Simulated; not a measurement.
A calculation on zinc-blende CdSe returned lattice constant a 6.018 Å, bulk modulus 56.9 GPa, band gap 0.54 eV, formation enthalpy -0.488 eV/atom.

For reference: lattice constant a 6.077 Å (measured, room temperature, not corrected to a static lattice, our sources range from 6.052 to 6.084; as tabulated in arXiv:1206.3780).

Question: Which level of theory produced these numbers?
A. PBEsol-D3(BJ)
B. revPBE
C. PBE
D. r²SCAN+rVV10

Answer: A, PBEsol-D3(BJ)

The others give: revPBE 6.260 Å, 40.5 GPa, 0.56 eV, -0.627 eV/atom; PBE 6.196 Å, 44.8 GPa, 0.50 eV, -0.633 eV/atom; r²SCAN+rVV10 6.101 Å, 54.1 GPa, 1.02 eV, -0.726 eV/atom.

Unless a cell is named, each level is at its own relaxed cell (PBE 29.73, PBEsol-D3(BJ) 27.24, r²SCAN+rVV10 28.39, revPBE 30.66 Å³/atom).

Levels without +SOC have no spin–orbit coupling; where heavier elements are present it shifts gaps, mostly down, and can invert bands. Density-functional gaps are differences of (generalised) Kohn–Sham levels.

Caveats: an element that serves as reference has a cell well above its measured volume (revPBE). The program's density-functional and Hartree–Fock values are scalar-relativistic unless marked +SOC, with PAW data made under PBE.
